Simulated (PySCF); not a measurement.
**Methylketene (C₃H₄O): electronic excitations at several levels of theory**

Aim: compute the electronic excitations of Methylketene (C₃H₄O) (`CC=C=O`) at several levels, and see how far they spread and what each costs.

Programs: PySCF 2.14.0, with density-fitted response routines of our own. Each step states its level of theory. These are calculated values for one molecule in the gas phase, unless marked as measured. Atoms count from 0, in the outputs and in this text.

**Experimental background.**

NIST CCCBDB Release 22 (SRD 101), experimental dipoles reports, for the gas: dipole moment 1.79 D.

The results are compared with them further down.

## 1. Starting geometry

8 atoms, charge 0, multiplicity 1; geometry from: MMFF94s. The atoms were then displaced at random by about 0.03 Å, so the start is not that level's minimum.

Bonds of the start (Å): C0–C1 1.46, C1–C2 1.26, C2–O3 1.32, C0–H4 1.05, C0–H5 1.20, C0–H6 1.09, C1–H7 1.10.

## 2. Relaxing the molecule at PBE0-D3(BJ)/def2-SVP

The job: settings as JSON, then the geometry in Å.

```
{"job": {"xc": "PBE0", "basis": "def2-SVP", "d3": "d3bj", "grid": 1, "shake": 0.03, "kind": "geom"}, "charge": 0, "multiplicity": 1}
C     -0.840660    -0.412170    -0.093290
C      0.271850     0.475670     0.235050
C      1.456360     0.163180    -0.062300
O      2.727830    -0.110180    -0.297430
H     -0.632380    -1.275720    -0.661470
H     -1.589160     0.249790    -0.757340
H     -1.416750    -0.615510     0.804190
H      0.161130     1.439290     0.748890
```

Started as:

```
OMP_NUM_THREADS=1 python probes_run.py task.json out
```

One launch serves the whole session: the jobs run in the order shown.

The program printed:

```text
step   0  E = -191.50508427  max force = 0.255942
step   1  E = -191.53648713  max force = 0.130860
step   2  E = -191.54963932  max force = 0.060961
step   3  E = -191.55323790  max force = 0.006587
step   4  E = -191.55339849  max force = 0.003365
step   5  E = -191.55342053  max force = 0.002975
step   6  E = -191.55342771  max force = 0.000433
optimisation converged
```

Wall time 12 s (1 thread of Arm Neoverse V1, shared host); peak memory 0.31 GiB.

The steps of the relaxation:

| step | energy from step 0 (eV) | largest force component (eV/Å) |
| --- | --- | --- |
| 0 | 0.0000 | 13.1611 |
| 1 | -0.8545 | 6.7291 |
| 2 | -1.2124 | 3.1347 |
| 3 | -1.3103 | 0.3387 |
| 4 | -1.3147 | 0.1730 |
| 5 | -1.3153 | 0.1530 |
| 6 | -1.3155 | 0.0223 |

Close pairs (by a distance rule), those that changed most:

| bond | before (Å) | after (Å) | change (Å) |
| --- | --- | --- | --- |
| C2–O3 | 1.322 | 1.164 | -0.158 |
| C0–H5 | 1.200 | 1.101 | -0.098 |
| C1–C2 | 1.261 | 1.317 | +0.056 |
| C0–H4 | 1.054 | 1.099 | +0.045 |
| C0–C1 | 1.461 | 1.504 | +0.043 |
| C0–H6 | 1.086 | 1.102 | +0.016 |
| C1–H7 | 1.098 | 1.094 | -0.003 |

The next job starts from the end point, and lists it.

| at the end point | value |
| --- | --- |
| point group (found at 0.08 Å tolerance) | Cs |
| rotational constants (GHz, main isotopes) | 39.874, 4.451, 4.108 |
| dipole moment (D) | 1.72 |

## 3. Ultraviolet spectrum: HF/def2-SVPD

The job: settings as JSON, then the geometry in Å.

```
{"job": {"kind": "uv", "xc": "HF", "basis": "def2-SVPD", "ip": true}, "charge": 0, "multiplicity": 1}
C     -0.900653    -0.337945    -0.093444
C      0.314111     0.487369     0.229495
C      1.547061     0.146669    -0.082028
O      2.637097    -0.153923    -0.357977
H     -0.631594    -1.260129    -0.627442
H     -1.603476     0.221622    -0.730507
H     -1.439161    -0.630774     0.822220
H      0.214834     1.441461     0.755982
```

Level: TDDFT HF/def2-SVPD, vertical, gas phase, core orbitals frozen in the response.

The program printed:

```text
final grid: 66320 points
cycle   1  E = -190.5283843486  dE =  7.550e-01  |g| = 6.133e-01  |ddm| = 3.142e+00
cycle   2  E = -190.5817547116  dE = -5.337e-02  |g| = 4.608e-01  |ddm| = 9.604e-01
cycle   3  E = -190.6215938076  dE = -3.984e-02  |g| = 7.316e-02  |ddm| = 4.629e-01
cycle   4  E = -190.6232396534  dE = -1.646e-03  |g| = 2.060e-02  |ddm| = 1.082e-01
cycle   5  E = -190.6234452286  dE = -2.056e-04  |g| = 7.773e-03  |ddm| = 4.626e-02
cycle   6  E = -190.6234859784  dE = -4.075e-05  |g| = 3.614e-03  |ddm| = 1.755e-02
cycle   7  E = -190.6235006546  dE = -1.468e-05  |g| = 1.355e-03  |ddm| = 1.128e-02
cycle   8  E = -190.6235021871  dE = -1.532e-06  |g| = 2.890e-04  |ddm| = 4.113e-03
cycle   9  E = -190.6235022511  dE = -6.399e-08  |g| = 6.343e-05  |ddm| = 9.390e-04
cycle  10  E = -190.6235022535  dE = -2.457e-09  |g| = 1.919e-05  |ddm| = 1.810e-04
cycle  11  E = -190.6235022538  dE = -2.203e-10  |g| = 6.115e-06  |ddm| = 5.455e-05
converged SCF energy = -190.6235022538

Static polarisability (au): isotropic 38.612, principal 29.476 31.873 54.486

Singlet excitations
state   eV       nm        f      main configurations
  1   3.8930    318.5   0.00000   H->L+3 0.47, H->L 0.23, H->L+1 0.18
  2   6.6644    186.0   0.01932   H->L 0.51, H->L+1 0.35
  3   7.9999    155.0   0.00449   H->L+2 0.82
  4   8.1533    152.1   0.25451   H->L+7 0.71
  5   8.3170    149.1   0.00196   H->L+1 0.38, H->L+3 0.35, H->L 0.16
  6   9.1716    135.2   0.02332   H->L+4 0.92
  7   9.4119    131.7   0.00528   H->L+5 0.54, H-5->L+3 0.14
  8   9.7517    127.1   0.01065   H->L+9 0.35, H-5->L+3 0.18
  9  10.0327    123.6   0.09983   H->L+8 0.77, H->L+12 0.13
 10  10.0778    123.0   0.05592   H->L+5 0.26, H->L+9 0.23, H->L+6 0.17

Triplet excitations (Tamm-Dancoff, eV): 3.5526 4.9856 6.2971 6.8621
Vertical ionisation energy (delta-SCF) = 8.0525 eV
```

Wall time 3.1 s (1 thread of Arm Neoverse V1, shared host); peak memory 0.37 GiB.

The orbitals next to the gap, with their largest atomic shares:

| orbital | eV | atoms |
| --- | --- | --- |
| HOMO−3 | -15.71 | C0 44 %, H6 17 %, H5 17 % |
| HOMO−2 | -15.21 | C0 34 %, O3 22 %, C2 10 % |
| HOMO−1 | -14.51 | C0 28 %, C1 23 %, H4 16 % |
| HOMO | -9.47 | C1 40 %, C2 24 %, O3 19 % |
| LUMO | 2.48 | C0 27 %, C2 22 %, C1 16 % |
| LUMO+1 | 3.00 | C2 42 %, O3 26 %, H7 8 % |
| LUMO+2 | 3.40 | H7 29 %, O3 23 %, C1 15 % |

With each of the 10 states as a Gaussian band of 0.4 eV half-width at 1/e, the curve within the window shown has maxima at 186 nm (ε 780), 152 nm (ε 11,000), 123 nm (ε 6,600) L/(mol cm). Beyond the last state computed it falls off for lack of states. The curve at chosen wavelengths:

nm, ε (L/mol/cm) and a bar:
```
      119       3248 ##########
      129       2445 #######
      140       1102 ###
      150      10042 ##############################
      160       3421 ##########
      170        165 
      181        656 ##
      191        626 ##
      201        154 
      212         11 
      222          0 
      232          0 
      242          0 
      253          0 
      263          0 
      273          0 
      283          0 
      294          0 
      304          0 
      314          0 
      325          0 
      335          0 
      345          0 
      355          0 
      366          0 
      376          0
```

Ground-state properties from the same run:

| property | computed | measured |
| --- | --- | --- |
| dipole moment (D) | 2.24 | 1.79 |
| polarisability (Å³) | 5.72 | – |
| HOMO–LUMO gap (eV) | 11.95 | – |
| −ε(HOMO) (eV) | 9.47 | – |

Measured: gas; NIST CCCBDB Release 22 (SRD 101), experimental dipoles.

## 4. TDDFT and polarisability: LDA/def2-SVPD

Same as in step 3 but for these lines:

```diff
@@ -1,2 +1,2 @@
-{"job": {"kind": "uv", "xc": "HF", "basis": "def2-SVPD", "ip": true}, "charge": 0, "multiplicity": 1}
+{"job": {"kind": "uv", "xc": "LDA", "basis": "def2-SVPD", "ip": true}, "charge": 0, "multiplicity": 1}
 C     -0.900653    -0.337945    -0.093444
```

With the program's defaults for keys left out, this is: TDDFT LDA/def2-SVPD, vertical, gas phase, core orbitals frozen in the response.

The program printed:

```text
coarse grid: 6824 points
cycle   1  E = -190.0067986560  dE =  4.260e-01  |g| = 7.013e-01  |ddm| = 3.879e+00
cycle   2  E = -189.5169467587  dE =  4.899e-01  |g| = 1.720e+00  |ddm| = 1.810e+00
cycle   3  E = -190.0745641061  dE = -5.576e-01  |g| = 3.898e-01  |ddm| = 1.310e+00
cycle   4  E = -190.1093963572  dE = -3.483e-02  |g| = 1.195e-01  |ddm| = 4.619e-01
cycle   5  E = -190.1126712696  dE = -3.275e-03  |g| = 3.814e-02  |ddm| = 1.843e-01
cycle   6  E = -190.1130758878  dE = -4.046e-04  |g| = 8.773e-03  |ddm| = 5.844e-02
cycle   7  E = -190.1130952007  dE = -1.931e-05  |g| = 2.486e-03  |ddm| = 1.193e-02
cycle   8  E = -190.1130967540  dE = -1.553e-06  |g| = 5.059e-04  |ddm| = 3.549e-03
final grid: 66320 points
cycle   9  E = -190.1643358798  dE = -2.226e-05  |g| = 2.440e-03  |ddm| = 5.851e-02
cycle  10  E = -190.1643324666  dE =  3.413e-06  |g| = 4.397e-03  |ddm| = 6.734e-03
cycle  11  E = -190.1643368248  dE = -4.358e-06  |g| = 1.586e-03  |ddm| = 5.276e-03
cycle  12  E = -190.1643374310  dE = -6.063e-07  |g| = 2.182e-04  |ddm| = 1.459e-03
cycle  13  E = -190.1643374381  dE = -7.040e-09  |g| = 1.584e-04  |ddm| = 4.568e-04
cycle  14  E = -190.1643374439  dE = -5.851e-09  |g| = 3.099e-05  |ddm| = 1.826e-04
cycle  15  E = -190.1643374441  dE = -2.017e-10  |g| = 1.063e-05  |ddm| = 4.123e-05
converged SCF energy = -190.1643374441

Static polarisability (au): isotropic 41.982, principal 31.660 35.125 59.161

Singlet excitations
state   eV       nm        f      main configurations
  1   3.4020    364.4   0.00000   H->L 1.00
  2   5.6444    219.7   0.00444   H->L+1 1.00
  3   6.3998    193.7   0.01217   H->L+3 1.00
  4   6.7336    184.1   0.00049   H->L+4 1.00
  5   7.0657    175.5   0.03548   H-1->L 0.66, H->L+2 0.31
  6   7.4550    166.3   0.05695   H->L+2 0.37, H-2->L 0.33, H-1->L 0.25
  7   7.6938    161.1   0.02532   H->L+5 0.98
  8   7.8202    158.5   0.00186   H->L+6 0.95
  9   7.9103    156.7   0.00359   H-3->L 0.96
 10   8.1541    152.1   0.02971   H->L+7 0.97

Triplet excitations (Tamm-Dancoff, eV): 3.0792 5.4359 5.5117 6.3037
Vertical ionisation energy (delta-SCF) = 9.1773 eV
Vertical electron affinity (delta-SCF) = -0.8045 eV
```

Wall time 16 s (1 thread of Arm Neoverse V1, shared host); peak memory 0.33 GiB.

This run: HOMO -5.57 eV, LUMO -2.33 eV; lowest singlet 3.40 eV.

## 5. TDDFT and polarisability: PBE/def2-SVPD

Same as in step 4 but for these lines:

```diff
@@ -1,2 +1,2 @@
-{"job": {"kind": "uv", "xc": "LDA", "basis": "def2-SVPD", "ip": true}, "charge": 0, "multiplicity": 1}
+{"job": {"kind": "uv", "xc": "PBE", "basis": "def2-SVPD", "ip": true}, "charge": 0, "multiplicity": 1}
 C     -0.900653    -0.337945    -0.093444
```

Level: TDDFT PBE/def2-SVPD, vertical, gas phase, core orbitals frozen in the response.

The program printed:

```text
coarse grid: 6824 points
cycle   1  E = -191.4047350687  dE =  4.354e-01  |g| = 6.921e-01  |ddm| = 3.778e+00
cycle   2  E = -190.9280891412  dE =  4.766e-01  |g| = 1.697e+00  |ddm| = 1.789e+00
cycle   3  E = -191.4705060566  dE = -5.424e-01  |g| = 3.784e-01  |ddm| = 1.302e+00
cycle   4  E = -191.5039275905  dE = -3.342e-02  |g| = 1.152e-01  |ddm| = 4.576e-01
cycle   5  E = -191.5070077876  dE = -3.080e-03  |g| = 3.624e-02  |ddm| = 1.782e-01
cycle   6  E = -191.5073738674  dE = -3.661e-04  |g| = 8.430e-03  |ddm| = 5.608e-02
cycle   7  E = -191.5073919921  dE = -1.812e-05  |g| = 2.339e-03  |ddm| = 1.142e-02
cycle   8  E = -191.5073933515  dE = -1.359e-06  |g| = 5.104e-04  |ddm| = 3.379e-03
final grid: 66320 points
cycle   9  E = -191.5539299458  dE =  2.959e-05  |g| = 1.809e-02  |ddm| = 6.721e-02
cycle  10  E = -191.5533396213  dE =  5.903e-04  |g| = 5.599e-02  |ddm| = 5.588e-02
cycle  11  E = -191.5539921742  dE = -6.526e-04  |g| = 4.643e-03  |ddm| = 4.490e-02
cycle  12  E = -191.5539977986  dE = -5.624e-06  |g| = 6.374e-04  |ddm| = 5.169e-03
cycle  13  E = -191.5539978685  dE = -6.990e-08  |g| = 2.852e-04  |ddm| = 7.089e-04
cycle  14  E = -191.5539978909  dE = -2.249e-08  |g| = 6.066e-05  |ddm| = 4.012e-04
cycle  15  E = -191.5539978920  dE = -1.001e-09  |g| = 1.335e-05  |ddm| = 9.325e-05
cycle  16  E = -191.5539978920  dE = -4.167e-11  |g| = 3.827e-06  |ddm| = 1.996e-05
converged SCF energy = -191.5539978920

Static polarisability (au): isotropic 41.579, principal 31.262 34.691 58.782

Singlet excitations
state   eV       nm        f      main configurations
  1   3.4510    359.3   0.00000   H->L 1.00
  2   5.5553    223.2   0.00339   H->L+1 1.00
  3   6.2440    198.6   0.01062   H->L+3 1.00
  4   6.5871    188.2   0.00074   H->L+4 1.00
  5   7.1755    172.8   0.05780   H-1->L 0.49, H->L+2 0.45
  6   7.5530    164.2   0.04260   H->L+5 0.42, H-2->L 0.21, H-1->L 0.19
  7   7.5995    163.1   0.02251   H->L+5 0.56, H-1->L 0.21, H-2->L 0.11
  8   7.6985    161.0   0.00428   H->L+6 0.99
  9   8.0360    154.3   0.03413   H->L+7 0.95
 10   8.0545    153.9   0.00307   H-3->L 0.99

Triplet excitations (Tamm-Dancoff, eV): 3.0628 5.2852 5.4000 6.1139
Vertical ionisation energy (delta-SCF) = 8.9424 eV
Vertical electron affinity (delta-SCF) = -0.9731 eV
```

It took 23 s on 1 thread of Arm Neoverse V1, shared host; peak memory 0.43 GiB.

Key values: HOMO -5.42 eV, LUMO -2.08 eV; lowest singlet 3.45 eV.

## 6. TDDFT and polarisability: B3LYP/def2-SVPD

Same as in step 5 but for these lines:

```diff
@@ -1,2 +1,2 @@
-{"job": {"kind": "uv", "xc": "PBE", "basis": "def2-SVPD", "ip": true}, "charge": 0, "multiplicity": 1}
+{"job": {"kind": "uv", "xc": "B3LYP", "basis": "def2-SVPD", "ip": true}, "charge": 0, "multiplicity": 1}
 C     -0.900653    -0.337945    -0.093444
```

Method: TDDFT B3LYP/def2-SVPD, vertical, gas phase, core orbitals frozen in the response.

The program printed:

```text
coarse grid: 6824 points
cycle   1  E = -191.6553351339  dE =  4.892e-01  |g| = 6.591e-01  |ddm| = 3.786e+00
cycle   2  E = -191.3645007671  dE =  2.908e-01  |g| = 1.409e+00  |ddm| = 1.520e+00
cycle   3  E = -191.7318468247  dE = -3.673e-01  |g| = 2.168e-01  |ddm| = 1.056e+00
cycle   4  E = -191.7429469852  dE = -1.110e-02  |g| = 6.469e-02  |ddm| = 2.754e-01
cycle   5  E = -191.7439317064  dE = -9.847e-04  |g| = 1.609e-02  |ddm| = 9.785e-02
cycle   6  E = -191.7440012006  dE = -6.949e-05  |g| = 2.931e-03  |ddm| = 2.543e-02
cycle   7  E = -191.7440033004  dE = -2.100e-06  |g| = 6.641e-04  |ddm| = 4.489e-03
final grid: 66320 points
cycle   8  E = -191.7862834556  dE = -1.565e-05  |g| = 4.839e-03  |ddm| = 5.605e-02
cycle   9  E = -191.7862688096  dE =  1.465e-05  |g| = 9.586e-03  |ddm| = 1.336e-02
cycle  10  E = -191.7862883384  dE = -1.953e-05  |g| = 1.656e-03  |ddm| = 8.671e-03
cycle  11  E = -191.7862889382  dE = -5.999e-07  |g| = 1.046e-04  |ddm| = 1.591e-03
cycle  12  E = -191.7862889403  dE = -2.009e-09  |g| = 7.232e-05  |ddm| = 2.740e-04
cycle  13  E = -191.7862889416  dE = -1.341e-09  |g| = 2.022e-05  |ddm| = 1.140e-04
cycle  14  E = -191.7862889417  dE = -7.611e-11  |g| = 6.502e-06  |ddm| = 2.625e-05
converged SCF energy = -191.7862889417

Static polarisability (au): isotropic 40.763, principal 30.723 33.954 57.612

Singlet excitations
state   eV       nm        f      main configurations
  1   3.5225    352.0   0.00000   H->L 0.99
  2   5.8238    212.9   0.00652   H->L+1 0.98
  3   6.6448    186.6   0.00992   H->L+2 0.98
  4   6.9378    178.7   0.00031   H->L+4 0.98
  5   7.4550    166.3   0.11983   H->L+3 0.70, H-1->L 0.18, H-2->L 0.08
  6   7.9902    155.2   0.01532   H->L+5 0.98
  7   8.1014    153.0   0.00387   H->L+6 0.99
  8   8.3634    148.2   0.07275   H->L+7 0.68, H-1->L 0.23
  9   8.4861    146.1   0.00735   H-1->L 0.46, H->L+7 0.31, H-2->L 0.18
 10   8.6005    144.2   0.02068   H->L+8 0.57, H->L+9 0.39

Triplet excitations (Tamm-Dancoff, eV): 3.1639 5.2486 5.6434 6.5364
Vertical ionisation energy (delta-SCF) = 9.0865 eV
Vertical electron affinity (delta-SCF) = -1.0072 eV
```

Run time: 20 s. Hardware: 1 thread of Arm Neoverse V1, shared host; peak memory 0.5 GiB.

In short: HOMO -6.45 eV, LUMO -1.24 eV; lowest singlet 3.52 eV.

## 7. TDDFT and polarisability: PBE0/def2-SVPD

Same as in step 6 but for these lines:

```diff
@@ -1,2 +1,2 @@
-{"job": {"kind": "uv", "xc": "B3LYP", "basis": "def2-SVPD", "ip": true}, "charge": 0, "multiplicity": 1}
+{"job": {"kind": "uv", "xc": "PBE0", "basis": "def2-SVPD", "ip": true}, "charge": 0, "multiplicity": 1}
 C     -0.900653    -0.337945    -0.093444
```

With the program's defaults for keys left out, this is: TDDFT PBE0/def2-SVPD, vertical, gas phase, core orbitals frozen in the response.

The program printed:

```text
coarse grid: 6824 points
cycle   1  E = -191.4505181809  dE =  4.939e-01  |g| = 6.036e-01  |ddm| = 3.482e+00
cycle   2  E = -191.2474602899  dE =  2.031e-01  |g| = 1.212e+00  |ddm| = 1.369e+00
cycle   3  E = -191.5180957673  dE = -2.706e-01  |g| = 1.687e-01  |ddm| = 9.268e-01
cycle   4  E = -191.5247143520  dE = -6.619e-03  |g| = 5.111e-02  |ddm| = 2.192e-01
cycle   5  E = -191.5253389640  dE = -6.246e-04  |g| = 1.174e-02  |ddm| = 7.889e-02
cycle   6  E = -191.5253756831  dE = -3.672e-05  |g| = 2.165e-03  |ddm| = 1.934e-02
cycle   7  E = -191.5253768458  dE = -1.163e-06  |g| = 4.718e-04  |ddm| = 3.337e-03
final grid: 66320 points
cycle   8  E = -191.5598134160  dE =  2.576e-07  |g| = 1.044e-02  |ddm| = 4.597e-02
cycle   9  E = -191.5597364728  dE =  7.694e-05  |g| = 2.206e-02  |ddm| = 2.569e-02
cycle  10  E = -191.5598354306  dE = -9.896e-05  |g| = 1.604e-03  |ddm| = 1.793e-02
cycle  11  E = -191.5598360478  dE = -6.171e-07  |g| = 1.138e-04  |ddm| = 1.793e-03
cycle  12  E = -191.5598360506  dE = -2.888e-09  |g| = 3.929e-05  |ddm| = 2.091e-04
cycle  13  E = -191.5598360510  dE = -3.781e-10  |g| = 1.043e-05  |ddm| = 6.413e-05
converged SCF energy = -191.5598360510

Static polarisability (au): isotropic 40.327, principal 30.452 33.541 56.987

Singlet excitations
state   eV       nm        f      main configurations
  1   3.5716    347.1   0.00000   H->L 0.99
  2   6.0448    205.1   0.00757   H->L+1 0.98
  3   6.9321    178.9   0.01020   H->L+2 0.96
  4   7.2014    172.2   0.00020   H->L+4 0.97
  5   7.5719    163.7   0.12460   H->L+3 0.71, H-1->L 0.17, H-2->L 0.09
  6   8.2650    150.0   0.01383   H->L+5 0.98
  7   8.3706    148.1   0.00336   H->L+6 0.97
  8   8.5974    144.2   0.07138   H-1->L 0.46, H->L+7 0.36, H-2->L 0.12
  9   8.7132    142.3   0.01819   H->L+7 0.62, H-1->L 0.26, H-2->L 0.09
 10   8.8499    140.1   0.02232   H->L+8 0.42, H->L+9 0.39, H-3->L 0.10

Triplet excitations (Tamm-Dancoff, eV): 3.1716 5.2363 5.8436 6.8028
Vertical ionisation energy (delta-SCF) = 9.0301 eV
```

Wall time 12 s (1 thread of Arm Neoverse V1, shared host); peak memory 0.49 GiB.

This run: HOMO -6.65 eV, LUMO -0.96 eV; lowest singlet 3.57 eV.

## 8. Excited states and response: BHandHLYP/def2-SVPD

Same as in step 7 but for these lines:

```diff
@@ -1,2 +1,2 @@
-{"job": {"kind": "uv", "xc": "PBE0", "basis": "def2-SVPD", "ip": true}, "charge": 0, "multiplicity": 1}
+{"job": {"kind": "uv", "xc": "BHandHLYP", "basis": "def2-SVPD", "ip": true}, "charge": 0, "multiplicity": 1}
 C     -0.900653    -0.337945    -0.093444
```

With the program's defaults for keys left out, this is: TDDFT BHandHLYP/def2-SVPD, vertical, gas phase, core orbitals frozen in the response.

The program printed:

```text
coarse grid: 6824 points
cycle   1  E = -191.5613234972  dE =  5.774e-01  |g| = 5.980e-01  |ddm| = 3.459e+00
cycle   2  E = -191.4797854719  dE =  8.154e-02  |g| = 9.210e-01  |ddm| = 1.184e+00
cycle   3  E = -191.6347191160  dE = -1.549e-01  |g| = 8.921e-02  |ddm| = 7.310e-01
cycle   4  E = -191.6362346871  dE = -1.516e-03  |g| = 4.346e-02  |ddm| = 1.370e-01
cycle   5  E = -191.6367449795  dE = -5.103e-04  |g| = 5.315e-03  |ddm| = 6.582e-02
cycle   6  E = -191.6367559891  dE = -1.101e-05  |g| = 1.581e-03  |ddm| = 1.245e-02
cycle   7  E = -191.6367573513  dE = -1.362e-06  |g| = 6.708e-04  |ddm| = 3.233e-03
final grid: 66320 points
cycle   8  E = -191.6647637627  dE = -9.170e-06  |g| = 1.957e-03  |ddm| = 3.788e-02
cycle   9  E = -191.6647634861  dE =  2.765e-07  |g| = 2.429e-03  |ddm| = 5.848e-03
cycle  10  E = -191.6647647321  dE = -1.246e-06  |g| = 4.390e-04  |ddm| = 2.331e-03
cycle  11  E = -191.6647647723  dE = -4.020e-08  |g| = 9.629e-05  |ddm| = 5.317e-04
cycle  12  E = -191.6647647748  dE = -2.531e-09  |g| = 2.832e-05  |ddm| = 2.211e-04
cycle  13  E = -191.6647647751  dE = -2.862e-10  |g| = 1.207e-05  |ddm| = 5.768e-05
converged SCF energy = -191.6647647751

Static polarisability (au): isotropic 39.592, principal 29.935 32.857 55.985

Singlet excitations
state   eV       nm        f      main configurations
  1   3.6515    339.5   0.00000   H->L 0.91
  2   6.2211    199.3   0.01093   H->L+1 0.91
  3   7.2936    170.0   0.00857   H->L+2 0.84, H->L+3 0.10
  4   7.5090    165.1   0.00009   H->L+3 0.85, H->L+2 0.09
  5   7.7731    159.5   0.17539   H->L+4 0.79, H-1->L 0.10
  6   8.5783    144.5   0.01031   H->L+5 0.96
  7   8.7207    142.2   0.00310   H->L+6 0.87
  8   9.0796    136.6   0.08954   H->L+7 0.84, H->L+8 0.11
  9   9.1382    135.7   0.02072   H->L+9 0.50, H-5->L 0.21, H->L+8 0.11
 10   9.3172    133.1   0.01701   H-5->L 0.34, H->L+8 0.26, H-3->L 0.12

Triplet excitations (Tamm-Dancoff, eV): 3.2992 5.1920 5.9946 7.0453
Vertical ionisation energy (delta-SCF) = 8.9962 eV
```

Wall time 13 s (1 thread of Arm Neoverse V1, shared host); peak memory 0.49 GiB.

This run: HOMO -7.78 eV, LUMO 0.21 eV; lowest singlet 3.65 eV.

(Continued in part 2 of 2.)
